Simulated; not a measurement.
# BH₂O (doublet): PBE, r2SCAN, PBE0, B3LYP, BHLYP over vertical spin and charge gaps and displaced geometries, cc-pVDZ, part 2 of 3

Gaussian basis; cc-pVDZ, all electrons in the functionals. The steps go on from the part before.

### 12 r2SCAN, displaced geometry v1

File in.yaml:

```yaml
crystal:
  periodic: [false, false, false]
  atoms:
    - {symbol: B, position_ang: [0.000760, -0.230307, 0.750469]}
    - {symbol: O, position_ang: [-0.000073, 0.152711, -0.532572]}
    - {symbol: H, position_ang: [0.047891, 0.610262, 1.594350]}
    - {symbol: H, position_ang: [-0.054886, -0.564062, -1.190045]}
basis:
  gaussian: {orbitals: cc-pVDZ}
magnetization: {spin_polarized: true, initial_magnetization: 1}
hamiltonian: {xc: {name: r2SCAN}}
```

Command:

```console
$ dft run in.yaml --threads 1 --pin off --events-out ev --progress --plain --max-ram 2393MiB
```

What it wrote, shortened:

```text
Functional definition: r2SCAN
  name "r2SCAN"
  cite "Furness, Kaplan, Ning, Perdew & Sun, J. Phys. Chem. Lett. 11, 8208 (2020) doi:10.1021/acs.jpclett.0c02405"
  cite "Furness, Kaplan, Ning, Perdew & Sun, J. Phys. Chem. Lett. 11, 9248 (2020) doi:10.1021/acs.jpclett.0c03077"
  parent r2scan
[...]
405 factors; their error is unknown
[...]
mean field -2753.35035327 eV, -101.1837591948 hartree, gradient 5.4e-5 eV, S^2 0.752742; 0 other end points of the search recorded, 0 dependent functions left out
reference -2753.35036204 eV, -101.1837595169 hartree; 8, 7 occupied and 30, 31 virtual orbitals, 405 factors
Total energy: -2753.35036204 eV, -101.1837595169 hartree
```

Run time: 0.97 s. Hardware: 1 thread of AMD EPYC 7B13, shared host.

From the report: ⟨S²⟩ of the determinant 0.753 (pure doublet: 0.75).

From charge 0, doublet: +0.3 kJ/mol.

### 13 r2SCAN, displaced geometry v2

File in.yaml:

```yaml
crystal:
  periodic: [false, false, false]
  atoms:
    - {symbol: B, position_ang: [0.094776, -0.239477, 0.734250]}
    - {symbol: O, position_ang: [-0.070099, 0.168057, -0.526044]}
    - {symbol: H, position_ang: [0.006522, 0.533874, 1.635311]}
    - {symbol: H, position_ang: [0.089630, -0.632906, -1.160672]}
basis:
  gaussian: {orbitals: cc-pVDZ}
magnetization: {spin_polarized: true, initial_magnetization: 1}
hamiltonian: {xc: {name: r2SCAN}}
output: {forces: true}
```

Same command.

What it wrote:

```text
Functional definition: r2SCAN
  name "r2SCAN"
  cite "Furness, Kaplan, Ning, Perdew & Sun, J. Phys. Chem. Lett. 11, 8208 (2020) doi:10.1021/acs.jpclett.0c02405"
  cite "Furness, Kaplan, Ning, Perdew & Sun, J. Phys. Chem. Lett. 11, 9248 (2020) doi:10.1021/acs.jpclett.0c03077"
  parent r2scan
  parameter k0 = 0.174
  parameter k1 = 0.065
  parameter a1 = 4.9479
  exchange = r2scan_x(k0 = k0, k1 = k1, a1 = a1)
  correlation = r2scan_c
405 factors; their error is unknown
mean field evaluation 1: about -2750.2888 eV, gradient 2.9e1 eV
mean field evaluation 2: about -2740.8189 eV, gradient 5.7e1 eV
mean field evaluation 4: about -2753.2684 eV, gradient 1.2e0 eV
mean field evaluation 8: about -2753.2532 eV, gradient 2.1e-2 eV
mean field -2753.25323335 eV, -101.1801901034 hartree, gradient 5.6e-5 eV, S^2 0.752788; 0 other end points of the search recorded, 0 dependent functions left out
the calculation of the forces begins
reference -2753.25324214 eV, -101.1801904267 hartree; 8, 7 occupied and 30, 31 virtual orbitals, 405 factors
Total energy: -2753.25324214 eV, -101.1801904267 hartree
Atom 0 at     0.094776    -0.239477     0.734250 Å, force     0.150118    -0.456181     0.196900 eV/Å
Atom 1 at    -0.070099     0.168057    -0.526044 Å, force     0.415772    -1.993815    -2.026490 eV/Å
Atom 2 at     0.006522     0.533874     1.635311 Å, force    -0.092016     0.377897     0.404970 eV/Å
Atom 3 at     0.089630    -0.632906    -1.160672 Å, force    -0.473873     2.072098     1.424619 eV/Å
Dipole moment:     0.026418    -0.167801    -0.288603 e Å
```

Wall time 1.1 s (1 thread of AMD EPYC 7B13, shared host).

From the report: ⟨S²⟩ of the determinant 0.753 (pure doublet: 0.75).

From charge 0, doublet: +9.7 kJ/mol.

### 14 PBE0, charge 0, doublet

File in.yaml:

```yaml
crystal:
  periodic: [false, false, false]
  atoms:
    - {symbol: B, position_ang: [0.000000, -0.238444, 0.741561]}
    - {symbol: O, position_ang: [0.000000, 0.160716, -0.530327]}
    - {symbol: H, position_ang: [0.000000, 0.558957, 1.639208]}
    - {symbol: H, position_ang: [0.000000, -0.552553, -1.174989]}
basis:
  gaussian: {orbitals: cc-pVDZ}
magnetization: {spin_polarized: true, initial_magnetization: 1}
hamiltonian: {xc: {name: PBE0}}
output: {forces: true, orbitals: {seedname: orbitals}}
```

Launched as before.

What it wrote:

```text
Functional definition: PBE0
  name "PBE0"
  cite "Adamo & Barone, J. Chem. Phys. 110, 6158 (1999) doi:10.1063/1.478522"
  cite "Perdew, Burke & Ernzerhof, Phys. Rev. Lett. 77, 3865 (1996) doi:10.1103/PhysRevLett.77.3865"
  parent pbe
  parameter a = 0.25
  parameter kappa = 0.804
  parameter beta = 0.06672455060314922
  exchange = (1 - a)*pbe_x(kappa = kappa, mu = beta*pi^2/3) + a*exact_x
  correlation = pbe_c(beta = beta)
346 factors; integrals over basis functions are off by at most 1.4e-3 eV
mean field evaluation 1: about -2748.9933 eV, gradient 2.7e1 eV
mean field evaluation 2: about -2744.8065 eV, gradient 4.4e1 eV
mean field evaluation 4: about -2751.5967 eV, gradient 6.8e-1 eV
mean field evaluation 8: about -2751.5996 eV, gradient 1.1e-2 eV
mean field evaluation 16: about -2751.5996 eV, gradient 2.6e-5 eV
mean field -2751.59959105 eV, -101.1194198700 hartree, gradient 2.6e-5 eV, S^2 0.752002; 0 other end points of the search recorded, 0 dependent functions left out
the calculation of the forces begins
reference -2751.59961057 eV, -101.1194205873 hartree; 8, 7 occupied and 30, 31 virtual orbitals, 346 factors
Total energy: -2751.59961057 eV, -101.1194205873 hartree
Atom 0 at     0.000000    -0.238444     0.741561 Å, force     0.000000    -0.383938     0.025643 eV/Å
Atom 1 at     0.000000     0.160716    -0.530327 Å, force    -0.000000     0.345731    -0.136307 eV/Å
Atom 2 at     0.000000     0.558957     1.639208 Å, force    -0.000000     0.222887     0.183045 eV/Å
Atom 3 at     0.000000    -0.552553    -1.174989 Å, force     0.000000    -0.184680    -0.072381 eV/Å
Dipole moment:    -0.000000    -0.145204    -0.293477 e Å
```

Wall time 0.63 s (1 thread of AMD EPYC 7B13, shared host).

From the report: ⟨S²⟩ of the determinant 0.752 (pure doublet: 0.75).

### 15 PBE0, charge 0, quartet

in.yaml: that of step 14 with these lines changed.

```diff
@@ -9,3 +9,3 @@
   gaussian: {orbitals: cc-pVDZ}
-magnetization: {spin_polarized: true, initial_magnetization: 1}
+magnetization: {spin_polarized: true, initial_magnetization: 3}
 hamiltonian: {xc: {name: PBE0}}
```

The command is unchanged.

What it wrote, shortened:

```text
Functional definition: PBE0
  name "PBE0"
  cite "Adamo & Barone, J. Chem. Phys. 110, 6158 (1999) doi:10.1063/1.478522"
  cite "Perdew, Burke & Ernzerhof, Phys. Rev. Lett. 77, 3865 (1996) doi:10.1103/PhysRevLett.77.3865"
  parent pbe
[...]
346 factors; integrals over basis functions are off by at most 1.4e-3 eV
[...]
mean field -2744.03837867 eV, -100.8415504400 hartree, gradient 2.8e-5 eV, S^2 3.753505; 9 other end points of the search recorded, 0 dependent functions left out
[...]
WARN: the results are in doubt because the forces break the atoms' symmetry
[...]
Total energy: -2744.03839922 eV, -100.8415511952 hartree
Atom 0 at     0.000000    -0.238444     0.741561 Å, force     0.970949    -4.684859     5.416127 eV/Å
Atom 1 at     0.000000     0.160716    -0.530327 Å, force     0.937506     3.347658    -6.205864 eV/Å
Atom 2 at     0.000000     0.558957     1.639208 Å, force    -0.876002     1.857115     1.017379 eV/Å
Atom 3 at     0.000000    -0.552553    -1.174989 Å, force    -1.032452    -0.519914    -0.227643 eV/Å
Dipole moment:     0.057171     0.070877    -0.548529 e Å
In doubt: the forces break the atoms' symmetry
```

Wall time 2.1 s (1 thread of AMD EPYC 7B13, shared host).

From the report: ⟨S²⟩ of the determinant 3.754 (pure quartet: 3.75). The program marks this result as in doubt; its last lines say why.

From charge 0, doublet: +729.5 kJ/mol.

### 16 PBE0, charge 1, singlet

in.yaml: that of step 15 with these lines changed.

```diff
@@ -9,3 +9,3 @@
   gaussian: {orbitals: cc-pVDZ}
-magnetization: {spin_polarized: true, initial_magnetization: 3}
+total_charge: 1
 hamiltonian: {xc: {name: PBE0}}
```

The command is unchanged.

What it wrote, shortened:

```text
Functional definition: PBE0
  name "PBE0"
  cite "Adamo & Barone, J. Chem. Phys. 110, 6158 (1999) doi:10.1063/1.478522"
  cite "Perdew, Burke & Ernzerhof, Phys. Rev. Lett. 77, 3865 (1996) doi:10.1103/PhysRevLett.77.3865"
  parent pbe
[...]
346 factors; integrals over basis functions are off by at most 1.4e-3 eV
[...]
Total energy: -2743.18294489 eV, -100.8101138285 hartree
Atom 0 at     0.000000    -0.238444     0.741561 Å, force     0.000000     4.405883    -3.896568 eV/Å
Atom 1 at     0.000000     0.160716    -0.530327 Å, force    -0.000000    -2.788615     4.140795 eV/Å
Atom 2 at     0.000000     0.558957     1.639208 Å, force    -0.000000    -1.241063     1.281346 eV/Å
Atom 3 at     0.000000    -0.552553    -1.174989 Å, force    -0.000000    -0.376206    -1.525574 eV/Å
Dipole moment:    -0.000000    -0.521184     0.337188 e Å
```

Wall time 0.48 s (1 thread of AMD EPYC 7B13, shared host).

From charge 0, doublet: +812.1 kJ/mol.

### 17 PBE0, charge 1, triplet

in.yaml: that of step 16 with these lines changed.

```diff
@@ -10,3 +10,4 @@
 total_charge: 1
+magnetization: {spin_polarized: true, initial_magnetization: 2}
 hamiltonian: {xc: {name: PBE0}}
-output: {forces: true, orbitals: {seedname: orbitals}}
+output: {orbitals: {seedname: orbitals}}
```

Launched as before.

What it wrote, shortened:

```text
Functional definition: PBE0
  name "PBE0"
  cite "Adamo & Barone, J. Chem. Phys. 110, 6158 (1999) doi:10.1063/1.478522"
  cite "Perdew, Burke & Ernzerhof, Phys. Rev. Lett. 77, 3865 (1996) doi:10.1103/PhysRevLett.77.3865"
  parent pbe
[...]
405 factors; their error is unknown
[...]
mean field -2737.76133132 eV, -100.6108732045 hartree, gradient 1.2e-5 eV, S^2 2.012372; 8 other end points of the search recorded, 0 dependent functions left out
reference -2737.76135060 eV, -100.6108739132 hartree; 8, 6 occupied and 30, 32 virtual orbitals, 405 factors
Total energy: -2737.76135060 eV, -100.6108739132 hartree
```

It took 2.8 s on 1 thread of AMD EPYC 7B13, shared host.

From the report: ⟨S²⟩ of the determinant 2.012 (pure triplet: 2.00).

From charge 0, doublet: +1335.2 kJ/mol.

### 18 PBE0, displaced geometry v1

File in.yaml:

```yaml
crystal:
  periodic: [false, false, false]
  atoms:
    - {symbol: B, position_ang: [0.000760, -0.230307, 0.750469]}
    - {symbol: O, position_ang: [-0.000073, 0.152711, -0.532572]}
    - {symbol: H, position_ang: [0.047891, 0.610262, 1.594350]}
    - {symbol: H, position_ang: [-0.054886, -0.564062, -1.190045]}
basis:
  gaussian: {orbitals: cc-pVDZ}
magnetization: {spin_polarized: true, initial_magnetization: 1}
hamiltonian: {xc: {name: PBE0}}
output: {orbitals: {seedname: orbitals}}
```

The command is unchanged.

What it wrote, shortened:

```text
Functional definition: PBE0
  name "PBE0"
  cite "Adamo & Barone, J. Chem. Phys. 110, 6158 (1999) doi:10.1063/1.478522"
  cite "Perdew, Burke & Ernzerhof, Phys. Rev. Lett. 77, 3865 (1996) doi:10.1103/PhysRevLett.77.3865"
  parent pbe
[...]
346 factors; integrals over basis functions are off by at most 9.7e-4 eV
[...]
mean field -2751.59143542 eV, -101.1191201561 hartree, gradient 2.8e-5 eV, S^2 0.752022; 0 other end points of the search recorded, 0 dependent functions left out
reference -2751.59145474 eV, -101.1191208660 hartree; 8, 7 occupied and 30, 31 virtual orbitals, 346 factors
Total energy: -2751.59145474 eV, -101.1191208660 hartree
```

Wall time 0.54 s (1 thread of AMD EPYC 7B13, shared host).

From the report: ⟨S²⟩ of the determinant 0.752 (pure doublet: 0.75).

From charge 0, doublet: +0.8 kJ/mol.

### 19 PBE0, displaced geometry v2

File in.yaml:

```yaml
crystal:
  periodic: [false, false, false]
  atoms:
    - {symbol: B, position_ang: [0.094776, -0.239477, 0.734250]}
    - {symbol: O, position_ang: [-0.070099, 0.168057, -0.526044]}
    - {symbol: H, position_ang: [0.006522, 0.533874, 1.635311]}
    - {symbol: H, position_ang: [0.089630, -0.632906, -1.160672]}
basis:
  gaussian: {orbitals: cc-pVDZ}
magnetization: {spin_polarized: true, initial_magnetization: 1}
hamiltonian: {xc: {name: PBE0}}
output: {forces: true, orbitals: {seedname: orbitals}}
```

Same command.

What it wrote:

```text
Functional definition: PBE0
  name "PBE0"
  cite "Adamo & Barone, J. Chem. Phys. 110, 6158 (1999) doi:10.1063/1.478522"
  cite "Perdew, Burke & Ernzerhof, Phys. Rev. Lett. 77, 3865 (1996) doi:10.1103/PhysRevLett.77.3865"
  parent pbe
  parameter a = 0.25
  parameter kappa = 0.804
  parameter beta = 0.06672455060314922
  exchange = (1 - a)*pbe_x(kappa = kappa, mu = beta*pi^2/3) + a*exact_x
  correlation = pbe_c(beta = beta)
346 factors; integrals over basis functions are off by at most 1.1e-3 eV
mean field evaluation 1: about -2748.9284 eV, gradient 2.6e1 eV
mean field evaluation 2: about -2744.5857 eV, gradient 4.4e1 eV
mean field evaluation 4: about -2751.4845 eV, gradient 7.0e-1 eV
mean field evaluation 8: about -2751.4878 eV, gradient 1.2e-2 eV
mean field -2751.48783229 eV, -101.1153128112 hartree, gradient 3.7e-5 eV, S^2 0.752064; 0 other end points of the search recorded, 0 dependent functions left out
the calculation of the forces begins
reference -2751.48785200 eV, -101.1153135357 hartree; 8, 7 occupied and 30, 31 virtual orbitals, 346 factors
Total energy: -2751.48785200 eV, -101.1153135357 hartree
Atom 0 at     0.094776    -0.239477     0.734250 Å, force     0.111850    -0.347895    -0.039899 eV/Å
Atom 1 at    -0.070099     0.168057    -0.526044 Å, force     0.470705    -2.209782    -1.926256 eV/Å
Atom 2 at     0.006522     0.533874     1.635311 Å, force    -0.085258     0.356592     0.423350 eV/Å
Atom 3 at     0.089630    -0.632906    -1.160672 Å, force    -0.497296     2.201085     1.542805 eV/Å
Dipole moment:     0.026885    -0.166939    -0.280431 e Å
```

Run time: 0.63 s. Hardware: 1 thread of AMD EPYC 7B13, shared host.

From the report: ⟨S²⟩ of the determinant 0.752 (pure doublet: 0.75).

From charge 0, doublet: +10.8 kJ/mol.

### 20 B3LYP, charge 0, doublet

File in.yaml:

```yaml
crystal:
  periodic: [false, false, false]
  atoms:
    - {symbol: B, position_ang: [0.000000, -0.238444, 0.741561]}
    - {symbol: O, position_ang: [0.000000, 0.160716, -0.530327]}
    - {symbol: H, position_ang: [0.000000, 0.558957, 1.639208]}
    - {symbol: H, position_ang: [0.000000, -0.552553, -1.174989]}
basis:
  gaussian: {orbitals: cc-pVDZ}
magnetization: {spin_polarized: true, initial_magnetization: 1}
hamiltonian: {xc: {name: B3LYP}}
```

Same command.

What it wrote, shortened:

```text
Functional definition: B3LYP
  name "B3LYP"
  cite "Stephens, Devlin, Chabalowski & Frisch, J. Phys. Chem. 98, 11623 (1994) doi:10.1021/j100096a001"
  cite "Becke, Phys. Rev. A 38, 3098 (1988) doi:10.1103/PhysRevA.38.3098"
  cite "Lee, Yang & Parr, Phys. Rev. B 37, 785 (1988) doi:10.1103/PhysRevB.37.785"
  cite "Vosko, Wilk & Nusair, Can. J. Phys. 58, 1200 (1980) doi:10.1139/p80-159"
[...]
346 factors; integrals over basis functions are off by at most 1.4e-3 eV
[...]
mean field -2754.95103099 eV, -101.2425830158 hartree, gradient 2.0e-5 eV, S^2 0.751552; 0 other end points of the search recorded, 0 dependent functions left out
reference -2754.95120156 eV, -101.2425892843 hartree; 8, 7 occupied and 30, 31 virtual orbitals, 346 factors
Total energy: -2754.95120156 eV, -101.2425892843 hartree
```

Run time: 0.57 s. Hardware: 1 thread of AMD EPYC 7B13, shared host.

From the report: ⟨S²⟩ of the determinant 0.752 (pure doublet: 0.75).

[end of part 2 of 3]
